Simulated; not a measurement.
# PH₄ (doublet): PBE, BLYP, r2SCAN, B97M-V, PBE0, B3LYP, wB97M-V, B2PLYP over vertical spin and charge gaps, def2-QZVPP, part 2 of 3

Gaussian basis; def2-QZVPP, all electrons in the functionals, frozen cores in the correlation of double hybrids and RPA.

## 14. B97M-V, charge 0, doublet

File in.yaml:

```yaml
crystal:
  periodic: [false, false, false]
  atoms:
    - {symbol: P, position_ang: [0.045627, 0.000000, 0.000000]}
    - {symbol: H, position_ang: [0.161577, 0.000000, -1.514668]}
    - {symbol: H, position_ang: [-0.862630, 1.078238, 0.000000]}
    - {symbol: H, position_ang: [-0.862630, -1.078238, 0.000000]}
    - {symbol: H, position_ang: [0.161577, 0.000000, 1.514668]}
basis:
  gaussian: {orbitals: "def2-QZVPP.json"}
magnetization: {spin_polarized: true, initial_magnetization: 1}
hamiltonian: {xc: {name: B97M-V}}
```

On the command line:

```sh
> dft run in.yaml --threads 1 --pin off --events-out ev --progress --plain --max-ram 2393MiB
```

Standard output, cut to the lines that bear on the results:

```text
Functional definition: B97M-V
  name "B97M-V"
  cite "Mardirossian & Head-Gordon, J. Chem. Phys. 142, 074111 (2015) doi:10.1063/1.4907719"
  cite "Becke, J. Chem. Phys. 107, 8554 (1997) doi:10.1063/1.475007"
  cite "Vydrov & Van Voorhis, J. Chem. Phys. 133, 244103 (2010) doi:10.1063/1.3521275"
  # Of w^i u^j: cxij and so on, Table III.
[...]
  gx(w, u) = cx00 + cx01*u + cx02*u^2 + (cx10 + cx11*u)*w
[...]
  gos(w, u) = cos00 + cos01*u + cos03*u^3 + cos10*w + cos32*w^3*u^2
[...]
      + integral(e_c_pw_mod_opposite_spin*gos(b97_w_opposite, b97_u_opposite)) + vv10(b, c)
606 factors; their error is unknown
[...]
mean field -9349.69887093 eV, -343.5950960531 hartree, gradient 6.7e-5 eV, S^2 0.756350; 0 other end points of the search recorded, 0 dependent functions left out
reference -9349.69893107 eV, -343.5950982631 hartree; 10, 9 occupied and 180, 181 virtual orbitals, 606 factors
Total energy: -9349.69893107 eV, -343.5950982631 hartree
```

Wall time 9.5 s (1 thread of Arm Neoverse V2, shared host); peak memory 0.25 GiB.

From the report: ⟨S²⟩ of the determinant 0.756 (pure doublet: 0.75).

## 15. B97M-V, charge 0, quartet

in.yaml, as its differences from that of step 14:

```diff
@@ -10,3 +10,3 @@
   gaussian: {orbitals: "def2-QZVPP.json"}
-magnetization: {spin_polarized: true, initial_magnetization: 1}
+magnetization: {spin_polarized: true, initial_magnetization: 3}
 hamiltonian: {xc: {name: B97M-V}}
```

The command is unchanged.

Standard output, cut to the lines that bear on the results:

```text
Functional definition: B97M-V
  name "B97M-V"
  cite "Mardirossian & Head-Gordon, J. Chem. Phys. 142, 074111 (2015) doi:10.1063/1.4907719"
  cite "Becke, J. Chem. Phys. 107, 8554 (1997) doi:10.1063/1.475007"
  cite "Vydrov & Van Voorhis, J. Chem. Phys. 133, 244103 (2010) doi:10.1063/1.3521275"
  # Of w^i u^j: cxij and so on, Table III.
[...]
  gx(w, u) = cx00 + cx01*u + cx02*u^2 + (cx10 + cx11*u)*w
[...]
  gos(w, u) = cos00 + cos01*u + cos03*u^3 + cos10*w + cos32*w^3*u^2
[...]
      + integral(e_c_pw_mod_opposite_spin*gos(b97_w_opposite, b97_u_opposite)) + vv10(b, c)
606 factors; their error is unknown
[...]
mean field -9342.41367366 eV, -343.3273699916 hartree, gradient 7.1e-6 eV, S^2 3.757966; 4 other end points of the search recorded, 0 dependent functions left out
reference -9342.41373825 eV, -343.3273723653 hartree; 11, 8 occupied and 179, 182 virtual orbitals, 606 factors
Total energy: -9342.41373825 eV, -343.3273723653 hartree
```

Wall time 41 s (1 thread of Arm Neoverse V2, shared host); peak memory 0.42 GiB.

From the report: ⟨S²⟩ of the determinant 3.758 (pure quartet: 3.75).

From charge 0, doublet: +168.0 kcal/mol.

## 16. B97M-V, charge 1, singlet

in.yaml, as its differences from that of step 15:

```diff
@@ -10,3 +10,3 @@
   gaussian: {orbitals: "def2-QZVPP.json"}
-magnetization: {spin_polarized: true, initial_magnetization: 3}
+total_charge: 1
 hamiltonian: {xc: {name: B97M-V}}
```

Launched as before.

Standard output, cut to the lines that bear on the results:

```text
Functional definition: B97M-V
  name "B97M-V"
  cite "Mardirossian & Head-Gordon, J. Chem. Phys. 142, 074111 (2015) doi:10.1063/1.4907719"
  cite "Becke, J. Chem. Phys. 107, 8554 (1997) doi:10.1063/1.475007"
  cite "Vydrov & Van Voorhis, J. Chem. Phys. 133, 244103 (2010) doi:10.1063/1.3521275"
  # Of w^i u^j: cxij and so on, Table III.
[...]
  gx(w, u) = cx00 + cx01*u + cx02*u^2 + (cx10 + cx11*u)*w
[...]
  gos(w, u) = cos00 + cos01*u + cos03*u^3 + cos10*w + cos32*w^3*u^2
[...]
      + integral(e_c_pw_mod_opposite_spin*gos(b97_w_opposite, b97_u_opposite)) + vv10(b, c)
606 factors; their error is unknown
[...]
mean field -9341.82957281 eV, -343.3059046813 hartree, gradient 7.3e-6 eV, S^2 0.000000; 0 other end points of the search recorded, 0 dependent functions left out
reference -9341.82962566 eV, -343.3059066233 hartree; 9, 9 occupied and 181, 181 virtual orbitals, 606 factors
Total energy: -9341.82962566 eV, -343.3059066233 hartree
```

Run time: 8 s. Hardware: 1 thread of Arm Neoverse V2, shared host.

From charge 0, doublet: +181.5 kcal/mol.

## 17. B97M-V, charge 1, triplet

in.yaml, as its differences from that of step 16:

```diff
@@ -11,2 +11,3 @@
 total_charge: 1
+magnetization: {spin_polarized: true, initial_magnetization: 2}
 hamiltonian: {xc: {name: B97M-V}}
```

The command is unchanged.

Standard output, cut to the lines that bear on the results:

```text
Functional definition: B97M-V
  name "B97M-V"
  cite "Mardirossian & Head-Gordon, J. Chem. Phys. 142, 074111 (2015) doi:10.1063/1.4907719"
  cite "Becke, J. Chem. Phys. 107, 8554 (1997) doi:10.1063/1.475007"
  cite "Vydrov & Van Voorhis, J. Chem. Phys. 133, 244103 (2010) doi:10.1063/1.3521275"
  # Of w^i u^j: cxij and so on, Table III.
[...]
  gx(w, u) = cx00 + cx01*u + cx02*u^2 + (cx10 + cx11*u)*w
[...]
  gos(w, u) = cos00 + cos01*u + cos03*u^3 + cos10*w + cos32*w^3*u^2
[...]
      + integral(e_c_pw_mod_opposite_spin*gos(b97_w_opposite, b97_u_opposite)) + vv10(b, c)
606 factors; their error is unknown
[...]
mean field -9337.64000139 eV, -343.1519407715 hartree, gradient 8.1e-5 eV, S^2 2.006757; 0 other end points of the search recorded, 0 dependent functions left out
reference -9337.64006115 eV, -343.1519429674 hartree; 10, 8 occupied and 180, 182 virtual orbitals, 606 factors
Total energy: -9337.64006115 eV, -343.1519429674 hartree
```

Wall time 9.5 s (1 thread of Arm Neoverse V2, shared host); peak memory 0.25 GiB.

From the report: ⟨S²⟩ of the determinant 2.007 (pure triplet: 2.00).

From charge 0, doublet: +278.1 kcal/mol.

## 18. PBE0, charge 0, doublet

in.yaml, as its differences from that of step 17:

```diff
@@ -10,4 +10,4 @@
   gaussian: {orbitals: "def2-QZVPP.json"}
-total_charge: 1
-magnetization: {spin_polarized: true, initial_magnetization: 2}
-hamiltonian: {xc: {name: B97M-V}}
+magnetization: {spin_polarized: true, initial_magnetization: 1}
+hamiltonian: {xc: {name: PBE0}}
+output: {orbitals: {seedname: orbitals}}
```

The command is unchanged.

Standard output, cut to the lines that bear on the results:

```text
Functional definition: PBE0
  name "PBE0"
  cite "Adamo & Barone, J. Chem. Phys. 110, 6158 (1999) doi:10.1063/1.478522"
  cite "Perdew, Burke & Ernzerhof, Phys. Rev. Lett. 77, 3865 (1996) doi:10.1103/PhysRevLett.77.3865"
  parent pbe
[...]
638 factors; their error is unknown
[...]
mean field -9348.41455968 eV, -343.5478984851 hartree, gradient 1.6e-5 eV, S^2 0.759459; 0 other end points of the search recorded, 0 dependent functions left out
reference -9348.41459250 eV, -343.5478996915 hartree; 10, 9 occupied and 180, 181 virtual orbitals, 638 factors
Total energy: -9348.41459250 eV, -343.5478996915 hartree
```

Wall time 3.3 s (1 thread of Arm Neoverse V2, shared host); peak memory 0.28 GiB.

From the report: ⟨S²⟩ of the determinant 0.759 (pure doublet: 0.75).

## 19. PBE0, charge 0, quartet

in.yaml, as its differences from that of step 18:

```diff
@@ -10,3 +10,3 @@
   gaussian: {orbitals: "def2-QZVPP.json"}
-magnetization: {spin_polarized: true, initial_magnetization: 1}
+magnetization: {spin_polarized: true, initial_magnetization: 3}
 hamiltonian: {xc: {name: PBE0}}
```

The command is unchanged.

Standard output, cut to the lines that bear on the results:

```text
Functional definition: PBE0
  name "PBE0"
  cite "Adamo & Barone, J. Chem. Phys. 110, 6158 (1999) doi:10.1063/1.478522"
  cite "Perdew, Burke & Ernzerhof, Phys. Rev. Lett. 77, 3865 (1996) doi:10.1103/PhysRevLett.77.3865"
  parent pbe
[...]
638 factors; their error is unknown
[...]
mean field -9341.23675412 eV, -343.2841189963 hartree, gradient 6.6e-6 eV, S^2 3.764005; 1 other end points of the search recorded, 0 dependent functions left out
reference -9341.23679009 eV, -343.2841203182 hartree; 11, 8 occupied and 179, 182 virtual orbitals, 638 factors
Total energy: -9341.23679009 eV, -343.2841203182 hartree
```

Run time: 5.5 s. Hardware: 1 thread of Arm Neoverse V2, shared host; peak memory 0.29 GiB.

From the report: ⟨S²⟩ of the determinant 3.764 (pure quartet: 3.75).

From charge 0, doublet: +165.5 kcal/mol.

## 20. PBE0, charge 1, singlet

in.yaml, as its differences from that of step 19:

```diff
@@ -10,3 +10,3 @@
   gaussian: {orbitals: "def2-QZVPP.json"}
-magnetization: {spin_polarized: true, initial_magnetization: 3}
+total_charge: 1
 hamiltonian: {xc: {name: PBE0}}
```

The command is unchanged.

Standard output, cut to the lines that bear on the results:

```text
Functional definition: PBE0
  name "PBE0"
  cite "Adamo & Barone, J. Chem. Phys. 110, 6158 (1999) doi:10.1063/1.478522"
  cite "Perdew, Burke & Ernzerhof, Phys. Rev. Lett. 77, 3865 (1996) doi:10.1103/PhysRevLett.77.3865"
  parent pbe
[...]
638 factors; their error is unknown
[...]
mean field -9340.65726426 eV, -343.2628231367 hartree, gradient 2.4e-5 eV, S^2 0.000000; 0 other end points of the search recorded, 0 dependent functions left out
reference -9340.65729132 eV, -343.2628241312 hartree; 9, 9 occupied and 181, 181 virtual orbitals, 638 factors
Total energy: -9340.65729132 eV, -343.2628241312 hartree
```

Wall time 1.9 s (1 thread of Arm Neoverse V2, shared host).

From charge 0, doublet: +178.9 kcal/mol.

## 21. PBE0, charge 1, triplet

in.yaml, as its differences from that of step 20:

```diff
@@ -11,2 +11,3 @@
 total_charge: 1
+magnetization: {spin_polarized: true, initial_magnetization: 2}
 hamiltonian: {xc: {name: PBE0}}
```

The command is unchanged.

Standard output, cut to the lines that bear on the results:

```text
Functional definition: PBE0
  name "PBE0"
  cite "Adamo & Barone, J. Chem. Phys. 110, 6158 (1999) doi:10.1063/1.478522"
  cite "Perdew, Burke & Ernzerhof, Phys. Rev. Lett. 77, 3865 (1996) doi:10.1103/PhysRevLett.77.3865"
  parent pbe
[...]
638 factors; their error is unknown
[...]
mean field -9336.51524861 eV, -343.1106068692 hartree, gradient 8.0e-5 eV, S^2 2.012789; 0 other end points of the search recorded, 0 dependent functions left out
reference -9336.51527981 eV, -343.1106080158 hartree; 10, 8 occupied and 180, 182 virtual orbitals, 638 factors
Total energy: -9336.51527981 eV, -343.1106080158 hartree
```

Wall time 3.2 s (1 thread of Arm Neoverse V2, shared host); peak memory 0.28 GiB.

From the report: ⟨S²⟩ of the determinant 2.013 (pure triplet: 2.00).

From charge 0, doublet: +274.4 kcal/mol.

## 22. B3LYP, charge 0, doublet

in.yaml, as its differences from that of step 21:

```diff
@@ -10,5 +10,3 @@
   gaussian: {orbitals: "def2-QZVPP.json"}
-total_charge: 1
-magnetization: {spin_polarized: true, initial_magnetization: 2}
-hamiltonian: {xc: {name: PBE0}}
-output: {orbitals: {seedname: orbitals}}
+magnetization: {spin_polarized: true, initial_magnetization: 1}
+hamiltonian: {xc: {name: B3LYP}}
```

Launched as before.

Standard output, cut to the lines that bear on the results:

```text
Functional definition: B3LYP
  name "B3LYP"
  cite "Stephens, Devlin, Chabalowski & Frisch, J. Phys. Chem. 98, 11623 (1994) doi:10.1021/j100096a001"
  cite "Becke, Phys. Rev. A 38, 3098 (1988) doi:10.1103/PhysRevA.38.3098"
  cite "Lee, Yang & Parr, Phys. Rev. B 37, 785 (1988) doi:10.1103/PhysRevB.37.785"
  cite "Vosko, Wilk & Nusair, Can. J. Phys. 58, 1200 (1980) doi:10.1139/p80-159"
[...]
631 factors; their error is unknown
[...]
mean field -9352.86129291 eV, -343.7113129174 hartree, gradient 1.1e-5 eV, S^2 0.757422; 0 other end points of the search recorded, 0 dependent functions left out
reference -9352.86153004 eV, -343.7113216317 hartree; 10, 9 occupied and 180, 181 virtual orbitals, 631 factors
Total energy: -9352.86153004 eV, -343.7113216317 hartree
```

Wall time 3.5 s (1 thread of Arm Neoverse V2, shared host); peak memory 0.28 GiB.

From the report: ⟨S²⟩ of the determinant 0.757 (pure doublet: 0.75).

## 23. B3LYP, charge 0, quartet

in.yaml, as its differences from that of step 22:

```diff
@@ -10,3 +10,3 @@
   gaussian: {orbitals: "def2-QZVPP.json"}
-magnetization: {spin_polarized: true, initial_magnetization: 1}
+magnetization: {spin_polarized: true, initial_magnetization: 3}
 hamiltonian: {xc: {name: B3LYP}}
```

The command is unchanged.

Standard output, cut to the lines that bear on the results:

```text
Functional definition: B3LYP
  name "B3LYP"
  cite "Stephens, Devlin, Chabalowski & Frisch, J. Phys. Chem. 98, 11623 (1994) doi:10.1021/j100096a001"
  cite "Becke, Phys. Rev. A 38, 3098 (1988) doi:10.1103/PhysRevA.38.3098"
  cite "Lee, Yang & Parr, Phys. Rev. B 37, 785 (1988) doi:10.1103/PhysRevB.37.785"
  cite "Vosko, Wilk & Nusair, Can. J. Phys. 58, 1200 (1980) doi:10.1139/p80-159"
[...]
631 factors; their error is unknown
[...]
mean field -9345.56220667 eV, -343.4430764457 hartree, gradient 1.7e-5 eV, S^2 3.761148; 4 other end points of the search recorded, 0 dependent functions left out
reference -9345.56245080 eV, -343.4430854172 hartree; 11, 8 occupied and 179, 182 virtual orbitals, 631 factors
Total energy: -9345.56245080 eV, -343.4430854172 hartree
```

It took 9 s on 1 thread of Arm Neoverse V2, shared host; peak memory 0.31 GiB.

From the report: ⟨S²⟩ of the determinant 3.761 (pure quartet: 3.75).

From charge 0, doublet: +168.3 kcal/mol.

## 24. B3LYP, charge 1, singlet

in.yaml, as its differences from that of step 23:

```diff
@@ -10,3 +10,3 @@
   gaussian: {orbitals: "def2-QZVPP.json"}
-magnetization: {spin_polarized: true, initial_magnetization: 3}
+total_charge: 1
 hamiltonian: {xc: {name: B3LYP}}
```

Same command.

Standard output, cut to the lines that bear on the results:

```text
Functional definition: B3LYP
  name "B3LYP"
  cite "Stephens, Devlin, Chabalowski & Frisch, J. Phys. Chem. 98, 11623 (1994) doi:10.1021/j100096a001"
  cite "Becke, Phys. Rev. A 38, 3098 (1988) doi:10.1103/PhysRevA.38.3098"
  cite "Lee, Yang & Parr, Phys. Rev. B 37, 785 (1988) doi:10.1103/PhysRevB.37.785"
  cite "Vosko, Wilk & Nusair, Can. J. Phys. 58, 1200 (1980) doi:10.1139/p80-159"
[...]
631 factors; their error is unknown
[...]
mean field -9345.04433294 eV, -343.4240449369 hartree, gradient 1.2e-5 eV, S^2 0.000000; 0 other end points of the search recorded, 0 dependent functions left out
reference -9345.04453574 eV, -343.4240523898 hartree; 9, 9 occupied and 181, 181 virtual orbitals, 631 factors
Total energy: -9345.04453574 eV, -343.4240523898 hartree
```

It took 1.9 s on 1 thread of Arm Neoverse V2, shared host.

From charge 0, doublet: +180.3 kcal/mol.

## 25. B3LYP, charge 1, triplet

in.yaml, as its differences from that of step 24:

```diff
@@ -11,2 +11,3 @@
 total_charge: 1
+magnetization: {spin_polarized: true, initial_magnetization: 2}
 hamiltonian: {xc: {name: B3LYP}}
```

Launched as before.

Standard output, cut to the lines that bear on the results:

```text
Functional definition: B3LYP
  name "B3LYP"
  cite "Stephens, Devlin, Chabalowski & Frisch, J. Phys. Chem. 98, 11623 (1994) doi:10.1021/j100096a001"
  cite "Becke, Phys. Rev. A 38, 3098 (1988) doi:10.1103/PhysRevA.38.3098"
  cite "Lee, Yang & Parr, Phys. Rev. B 37, 785 (1988) doi:10.1103/PhysRevB.37.785"
  cite "Vosko, Wilk & Nusair, Can. J. Phys. 58, 1200 (1980) doi:10.1139/p80-159"
[...]
631 factors; their error is unknown
[...]
mean field -9340.86880206 eV, -343.2705970076 hartree, gradient 1.1e-5 eV, S^2 2.010839; 0 other end points of the search recorded, 0 dependent functions left out
reference -9340.86901539 eV, -343.2706048472 hartree; 10, 8 occupied and 180, 182 virtual orbitals, 631 factors
Total energy: -9340.86901539 eV, -343.2706048472 hartree
```

It took 3.5 s on 1 thread of Arm Neoverse V2, shared host; peak memory 0.28 GiB.

From the report: ⟨S²⟩ of the determinant 2.011 (pure triplet: 2.00).

From charge 0, doublet: +276.6 kcal/mol.

(Part 2 of 3 ends here.)
